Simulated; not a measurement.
# CH₆Si (singlet): one geometry, many settings at distance C1–H5 along a hydrogen transfer = 1.144 Å

What do other methods and options give for CH₆Si (singlet) at this geometry, and how long do they take?

Program: an electronic-structure code, Gaussian basis. Level of theory: the settings change from run to run. These are calculated values, not measurements.

2 further runs of the same task are left out: 2 that didn't finish.

### 1 What is computed

The geometry derives from fragments relaxed apart (PBE0/def2-TZVP) and kept rigid, so it is no stationary point. A hydrogen atom is moved between rigid fragments.

8 atoms, charge 0, spin multiplicity 1.

Atoms are counted from 1 here; the program's logs count them from 0.

Bond lengths: C1–H2 1.090 Å, C1–H3 1.090 Å, C1–H4 1.090 Å, C1–H5 1.144 Å, Si6–H7 1.526 Å, Si6–H8 1.526 Å. Angles: H2–C1–H3 109.5°, H2–C1–H4 109.5°, H2–C1–H5 109.5°, H3–C1–H4 109.5°, H3–C1–H5 109.5°, H4–C1–H5 109.5°, H7–Si6–H8 91.2°.

Coordinates:

```xyz
8
CH6Si
C    -1.92558    0.03819    0.00000
H    -2.28879    1.06550    0.00000
H    -2.28879   -0.47546    0.88967
H    -2.28879   -0.47546   -0.88967
H    -0.78158    0.03819    0.00000
Si    0.98342    0.03819    0.00000
H     1.59560   -0.83609    1.09001
H     1.59560   -0.83609   -1.09001
```

### 2 HF/cc-pVDZ

Contents of in.yaml:

```yaml
crystal:
  periodic: [false, false, false]
  atoms:
    - {symbol: C, position_ang: [-1.925583, 0.038195, -0.000001]}
    - {symbol: H, position_ang: [-2.288789, 1.065495, 0.000000]}
    - {symbol: H, position_ang: [-2.288789, -0.475456, 0.889668]}
    - {symbol: H, position_ang: [-2.288789, -0.475456, -0.889669]}
    - {symbol: H, position_ang: [-0.781583, 0.038195, 0.000000]}
    - {symbol: Si, position_ang: [0.983417, 0.038195, 0.000000]}
    - {symbol: H, position_ang: [1.595597, -0.836090, 1.090013]}
    - {symbol: H, position_ang: [1.595597, -0.836089, -1.090012]}
basis:
  gaussian: {orbitals: cc-pVDZ}
magnetization: {spin_polarized: false}
hamiltonian: {xc: hf}
output: {orbitals: {seedname: orbitals}}
```

Launch:

```
$ dft run in.yaml --threads 1 --pin off --events-out ev --progress --plain --max-ram 2393MiB
```

Output:

```text
Functional definition: HF
  name "HF"
  cite "Fock, Z. Phys. 61, 126 (1930) doi:10.1007/BF01340294"
  parent pbe
  exchange = exact_x
  correlation = 0
570 factors; integrals over basis functions are off by at most 1.4e-3 eV
mean field evaluation 1: about -8983.2075 eV, gradient 2.0e1 eV
mean field evaluation 2: about -8983.2089 eV, gradient 2.0e1 eV
mean field evaluation 4: about -8984.5906 eV, gradient 2.2e0 eV
mean field evaluation 8: about -8984.6346 eV, gradient 5.8e-3 eV
mean field -8984.63455735 eV, -330.1792299784 hartree, gradient 2.3e-5 eV, S^2 0.000000; 0 other end points of the search recorded, 0 dependent functions left out
reference -8984.63455735 eV, -330.1792299784 hartree; 13, 13 occupied and 49, 49 virtual orbitals, 570 factors
Total energy: -8984.63455735 eV, -330.1792299784 hartree
```

Run time: 0.81 s. Hardware: 1 thread of Intel Xeon Platinum 8259CL at 2.50GHz, shared host.

### 3 CCSDT on UHF/STO-3G

Edit in.yaml of step 2 so:

```diff
@@ -12,5 +12,5 @@
 basis:
-  gaussian: {orbitals: cc-pVDZ}
-magnetization: {spin_polarized: false}
-hamiltonian: {xc: hf}
-output: {orbitals: {seedname: orbitals}}
+  gaussian: {orbitals: STO-3G, point_charges: [{charge: -1.00, position_ang: [5.091, 0.653, -0.481]}]}
+magnetization: {spin_polarized: true, initial_magnetization: 0}
+correlation: {method: ccsdt, electrons: valence}
+output: {forces: true}
```

Same command.

Output:

```text
Functional definition: HF
  name "HF"
  cite "Fock, Z. Phys. 61, 126 (1930) doi:10.1007/BF01340294"
  parent pbe
  exchange = exact_x
  correlation = 0
331 factors; integrals over basis functions are off by at most 2.9e-8 eV
mean field evaluation 1: about -8880.2482 eV, gradient 6.7e0 eV
mean field evaluation 2: about -8880.3046 eV, gradient 6.7e0 eV
mean field evaluation 4: about -8880.7695 eV, gradient 3.0e-1 eV
mean field evaluation 8: about -8880.7701 eV, gradient 6.8e-7 eV
mean field evaluation 16: about -8880.7815 eV, gradient 1.2e-6 eV
mean field evaluation 32: about -8880.5533 eV, gradient 2.2e0 eV
mean field evaluation 64: about -8878.2624 eV, gradient 3.0e-3 eV
mean field evaluation 96: about -8878.2122 eV, gradient 1.0e-1 eV
mean field -8880.78152594 eV, -326.3627014685 hartree, gradient 4.6e-6 eV, S^2 0.134844; 5 other end points of the search recorded, 0 dependent functions left out
determinant -8880.78152594 eV, -326.3627014685 hartree, with singles and doubles -8884.51100447 eV, -326.4997572763 hartree
determinant -8878.26235494 eV, -326.2701236418 hartree, with singles and doubles -8882.25381257 eV, -326.4168070040 hartree
determinant -8880.77010071 eV, -326.3622815989 hartree, with singles and doubles -8884.52140293 eV, -326.5001394127 hartree
determinant -8880.78152594 eV, -326.3627014685 hartree, with singles and doubles -8884.51834343 eV, -326.5000269781 hartree
determinant -8880.77010071 eV, -326.3622815989 hartree, with singles and doubles -8884.52099929 eV, -326.5001245792 hartree
6 core orbitals not correlated: weight in the atoms' cores, before any rotation towards them, 1.000 or more for the frozen orbitals, at most 0.000 for the correlated occupied ones
reference -8880.77010071 eV, -326.3622815989 hartree; 7, 7 occupied and 7, 7 virtual orbitals, 331 factors
second order -2.60759824 eV of doubles, -0.00000000 eV of singles
cycle   1  -3.32487369 eV  change   -7.2e-1 eV  update   7.2e-2
cycle   2  -3.75015525 eV  change   -4.3e-1 eV  update   3.2e-2
cycle   3  -3.77234248 eV  change   -2.2e-2 eV  update   8.6e-3
cycle   4  -3.77653605 eV  change   -4.2e-3 eV  update   4.4e-3
cycle   5  -3.77620214 eV  change    3.3e-4 eV  update   1.6e-3
cycle   6  -3.77554348 eV  change    6.6e-4 eV  update   5.9e-4
cycle   7  -3.77553918 eV  change    4.3e-6 eV  update   2.4e-4
cycle   8  -3.77566109 eV  change   -1.2e-4 eV  update   7.5e-5
cycle   9  -3.77566998 eV  change   -8.9e-6 eV  update   3.1e-5
cycle  10  -3.77565641 eV  change    1.4e-5 eV  update   1.0e-5
cycle  11  -3.77565100 eV  change    5.4e-6 eV  update   4.3e-6
cycle  12  -3.77565050 eV  change    5.0e-7 eV  update   1.9e-6
cycle  13  -3.77565214 eV  change   -1.6e-6 eV  update   9.6e-7
the calculation of the forces begins
Total energy: -8884.54575285 eV, -326.5010342560 hartree
Atom 0 at    -1.925583     0.038195    -0.000001 Å, force     0.035736    -0.507934    -0.000622 eV/Å
Atom 1 at    -2.288789     1.065495     0.000000 Å, force    -0.113679     0.748149    -0.000397 eV/Å
Atom 2 at    -2.288789    -0.475456     0.889668 Å, force    -0.307146    -0.374283     0.650763 eV/Å
Atom 3 at    -2.288789    -0.475456    -0.889669 Å, force    -0.305371    -0.373080    -0.649469 eV/Å
Atom 4 at    -0.781583     0.038195     0.000000 Å, force    -1.899402     0.336106     0.001658 eV/Å
Atom 5 at     0.983417     0.038195     0.000000 Å, force     4.101291    -0.413536    -0.060977 eV/Å
Atom 6 at     1.595597    -0.836090     1.090013 Å, force    -0.667529     0.277248    -0.483682 eV/Å
Atom 7 at     1.595597    -0.836089    -1.090012 Å, force    -0.722639     0.278995     0.518489 eV/Å
Dipole moment:     0.092171     0.045684    -0.013224 e Å
```

Run time: 4.8 s. Hardware: 1 thread of Intel Xeon Platinum 8259CL at 2.50GHz, shared host.

From the report: ⟨S²⟩ of the determinant 0.000 (pure singlet: 0.00); correlation -3.7757 eV; T1 0.007; largest double amplitude 0.13.

### 4 BCCD on UHF/6-31G

Edit in.yaml of step 3 so:

```diff
@@ -12,5 +12,5 @@
 basis:
-  gaussian: {orbitals: STO-3G, point_charges: [{charge: -1.00, position_ang: [5.091, 0.653, -0.481]}]}
+  gaussian: {orbitals: 6-31G}
 magnetization: {spin_polarized: true, initial_magnetization: 0}
-correlation: {method: ccsdt, electrons: valence}
-output: {forces: true}
+correlation: {method: bccd, electrons: valence}
+scf: {lower_state_search: full}
```

Launched as before.

Output:

```text
Functional definition: HF
  name "HF"
  cite "Fock, Z. Phys. 61, 126 (1930) doi:10.1007/BF01340294"
  parent pbe
  exchange = exact_x
  correlation = 0
459 factors; integrals over basis functions are off by at most 2.1e-4 eV
mean field evaluation 1: about -8981.8882 eV, gradient 1.2e1 eV
mean field evaluation 2: about -8981.8848 eV, gradient 1.1e1 eV
mean field evaluation 4: about -8982.7847 eV, gradient 1.2e0 eV
mean field evaluation 8: about -8982.8091 eV, gradient 6.4e-3 eV
mean field evaluation 16: about -8982.8372 eV, gradient 5.5e-6 eV
mean field evaluation 32: about -8982.8091 eV, gradient 1.3e-6 eV
mean field evaluation 64: about -8982.8372 eV, gradient 1.9e-5 eV
mean field evaluation 96: about -8981.2630 eV, gradient 1.6e-2 eV
mean field evaluation 128: about -8981.2626 eV, gradient 2.1e-2 eV
mean field -8982.83724383 eV, -330.1131799248 hartree, gradient 8.4e-6 eV, S^2 0.241115; 7 other end points of the search recorded, 0 dependent functions left out
determinant -8982.83724383 eV, -330.1131799248 hartree, with singles and doubles -8987.94267379 eV, -330.3008010153 hartree
determinant -8981.26263291 eV, -330.0553140411 hartree, with singles and doubles -8986.41203261 eV, -330.2445509896 hartree
6 core orbitals not correlated: weight in the atoms' cores, before any rotation towards them, 1.000 or more for the frozen orbitals, at most 0.000 for the correlated occupied ones
reference -8982.83724383 eV, -330.1131799248 hartree; 7, 7 occupied and 21, 21 virtual orbitals, 459 factors
second order -4.02857517 eV of doubles, -0.00000000 eV of singles
cycle   1  -5.13325536 eV  change   -2.8e-2 eV  update   2.0e-2
cycle   2  -5.12413795 eV  change    9.1e-3 eV  update   1.1e-2
cycle   3  -5.11670262 eV  change    7.4e-3 eV  update   8.6e-3
cycle   4  -5.11874177 eV  change   -2.0e-3 eV  update   6.3e-3
cycle   5  -5.12263439 eV  change   -3.9e-3 eV  update   4.5e-3
cycle   6  -5.12304337 eV  change   -4.1e-4 eV  update   2.3e-3
cycle   7  -5.12249817 eV  change    5.5e-4 eV  update   7.9e-4
cycle   8  -5.12234960 eV  change    1.5e-4 eV  update   2.7e-4
cycle   9  -5.12237275 eV  change   -2.3e-5 eV  update   1.2e-4
cycle  10  -5.12235757 eV  change    1.5e-5 eV  update   6.5e-5
cycle  11  -5.12235018 eV  change    7.4e-6 eV  update   3.6e-5
cycle  12  -5.12235994 eV  change   -9.8e-6 eV  update   1.7e-5
Total energy: -8987.95960377 eV, -330.3014231807 hartree
```

Run time: 2.5 s. Hardware: 1 thread of Intel Xeon Platinum 8259CL at 2.50GHz, shared host.

From the report: ⟨S²⟩ of the determinant 0.241 (pure singlet: 0.00); correlation -5.1224 eV; largest double amplitude 0.10.

### 5 CCSD(T) on RHF/def2-SVP

Edit in.yaml of step 4 so:

```diff
@@ -12,5 +12,6 @@
 basis:
-  gaussian: {orbitals: 6-31G}
-magnetization: {spin_polarized: true, initial_magnetization: 0}
-correlation: {method: bccd, electrons: valence}
-scf: {lower_state_search: full}
+  gaussian: {orbitals: def2-SVP, point_charges: [{charge: 0.50, position_ang: [4.768, -0.067, 0.098]}]}
+magnetization: {spin_polarized: false}
+correlation: {method: ccsd_t, electrons: all}
+accuracy: high
+scf: {omitted_lower_state_checks: [cluster_reference]}
```

The command is unchanged.

Output:

```text
Functional definition: HF
  name "HF"
  cite "Fock, Z. Phys. 61, 126 (1930) doi:10.1007/BF01340294"
  parent pbe
  exchange = exact_x
  correlation = 0
these checks for a lower state are left out or cut short: cluster_reference
1358 factors; integrals over basis functions are off by at most 6.0e-9 eV
mean field evaluation 1: about -8979.9582 eV, gradient 2.0e1 eV
mean field evaluation 2: about -8979.9607 eV, gradient 2.0e1 eV
mean field evaluation 4: about -8981.2865 eV, gradient 2.2e0 eV
mean field evaluation 8: about -8981.3281 eV, gradient 7.1e-3 eV
mean field -8981.32812723 eV, -330.0577209129 hartree, gradient 2.2e-8 eV, S^2 0.000000; 0 other end points of the search recorded, 0 dependent functions left out; unrestricted orbitals would lower it
reference -8981.32812723 eV, -330.0577209129 hartree; 13, 13 occupied and 49, 49 virtual orbitals, 1358 factors
second order -7.42240355 eV of doubles, -0.00000000 eV of singles
cycle   1  -8.32080287 eV  change   -9.0e-1 eV  update   7.5e-2
cycle   2  -8.66951122 eV  change   -3.5e-1 eV  update   2.8e-2
cycle   3  -8.70336004 eV  change   -3.4e-2 eV  update   1.1e-2
cycle   4  -8.70119936 eV  change    2.2e-3 eV  update   5.2e-3
cycle   5  -8.70110874 eV  change    9.1e-5 eV  update   2.5e-3
cycle   6  -8.70092954 eV  change    1.8e-4 eV  update   1.5e-3
cycle   7  -8.70085400 eV  change    7.6e-5 eV  update   8.0e-4
cycle   8  -8.70100228 eV  change   -1.5e-4 eV  update   3.5e-4
cycle   9  -8.70099365 eV  change    8.6e-6 eV  update   1.1e-4
cycle  10  -8.70098980 eV  change    3.8e-6 eV  update   3.4e-5
cycle  11  -8.70099940 eV  change   -9.6e-6 eV  update   1.3e-5
cycle  12  -8.70099491 eV  change    4.5e-6 eV  update   4.8e-6
cycle  13  -8.70099469 eV  change    2.2e-7 eV  update   1.7e-6
cycle  14  -8.70099295 eV  change    1.7e-6 eV  update   5.2e-7
cycle  15  -8.70099257 eV  change    3.8e-7 eV  update   1.7e-7
cycle  16  -8.70099247 eV  change    9.8e-8 eV  update   8.7e-8
cycle  17  -8.70099242 eV  change    5.6e-8 eV  update   4.7e-8
cycle  18  -8.70099242 eV  change   -2.9e-9 eV  update   3.0e-8
cycle  19  -8.70099239 eV  change    2.8e-8 eV  update   3.0e-8
cycle  20  -8.70099230 eV  change    8.8e-8 eV  update   1.2e-7
cycle  21  -8.70099230 eV  change   9.7e-10 eV  update   4.1e-8
cycle  22  -8.70099231 eV  change   -7.1e-9 eV  update   1.2e-8
cycle  23  -8.70099230 eV  change    7.6e-9 eV  update   4.5e-9
cycle  24  -8.70099230 eV  change   9.5e-10 eV  update   1.2e-9
perturbative correction -0.22547884 eV, -0.0082861947 hartree
Total energy: -8990.25459838 eV, -330.3857626769 hartree
Checks for a lower state left out: cluster_reference
```

Wall time 9.5 s (1 thread of Intel Xeon Platinum 8259CL at 2.50GHz, shared host); peak memory 0.29 GiB.

From the report: correlation -8.9265 eV; T1 0.010; largest double amplitude 0.09.

### 6 The runs in one table

```csv
level,correlated,functions,energy (eV),time
HF/cc-pVDZ,,62,-8984.6346,0.81 s
CCSDT on UHF/STO-3G (beside a point charge),valence,20,-8884.5458,4.8 s
BCCD on UHF/6-31G,valence,34,-8987.9596,2.5 s
CCSD(T) on RHF/def2-SVP (beside a point charge),all,62,-8990.2546,9.5 s
```

### 7 Results

| quantity | value |
| --- | --- |
| runs | 4 |
| quickest | HF/cc-pVDZ, 0.81 s |
| slowest | CCSD(T) on RHF/def2-SVP (beside a point charge), 9.5 s |

Total energies in different bases, with other cores or another treatment of relativity can't be set against each other. CCSD(T) on RHF/def2-SVP (beside a point charge) took 12 times as long as HF/cc-pVDZ; the jobs differ in more than the method.
